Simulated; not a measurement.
CuAu (L1₀ or tetragonal B2): measured values beside static-lattice DFT from the program (plane waves, PAW), each functional on its own relaxed cell.

Basis and source of the measured values:
- a: temperature not stated; as given in Niraj K. Nepal, Santosh Adhikari, Jefferson E. Bates et al., Physical review. B. (2019), arXiv:1905.09348
- c: temperature not stated; as given in arXiv:1607.02532
- ΔH_f: room temperature; 320 K; as given in Niraj K. Nepal, Santosh Adhikari, Jefferson E. Bates et al., Physical review. B. (2019), arXiv:1905.09348

| quantity | measured | PBE | r²SCAN |
|---|---|---|---|
| a (Å) | 2.800 | 2.877 | 2.880 |
| c (Å) | 3.670 | 3.624 | 3.503 |
| ΔH_f (eV/atom) | -0.09 | -0.05 | -0.06 |

Where the basis is not the static lattice, differences also hold thermal and zero-point effects, which the calculations leave out.

Relaxed far from the usual cell of the phase: CuAu, L1₀ or tetragonal B2 with r²SCAN. All cells were relaxed under the symmetry of their starts (and spin orders); stability against distortions was not tested throughout. Rows with no word on spin ran without spin polarisation. Spin–orbit coupling is left out wherever it is not named.

Potentials: the later of the program's two PAW sets.

The program is a plane-wave DFT code.

Formation energies count from the lowest solids of the elements computed at the same level, not from gases.
